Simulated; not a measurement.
According to PBE in a plane-wave PAW code, Na2Te in the anti-fluorite structure (Fm-3m) relaxes to a = 7.331 Å. Na has 4 nearest neighbours from 3.17 Å (tetrahedral); Te has 8 nearest neighbours from 3.17 Å (cubic). Its formation energy from the elements is -940 meV/atom, with no fitted shifts.

The Kohn–Sham gap is 2.03 eV (direct). The valence maximum lies at Γ and the conduction minimum at Γ. Electrons at the band edge weigh 0.21 mₑ (isotropic).

An equation-of-state fit gives a bulk modulus of 19.1 GPa.

Measured, for comparison: ΔH_f (eV/atom) -1.16 [room temperature; 298 K; as given in Amanda Wang, Ryan Kingsbury, Matthew McDermott et al., Scientific Reports (2021), doi:10.1038/s41598-021-94550-5] against -0.94. The calculation is for a static lattice.

The workflow started from an entry of the Crystallography Open Database (COD). Whether it is the stable phase at ambient conditions was not checked. The cell was relaxed with PBE under the symmetry of its start; whether a distortion lowers the energy is not shown. The references are the lowest solids computed at this level, not always the standard phases. Spin–orbit coupling is left out wherever it is not named.

Potentials: the later of the program's two PAW sets.
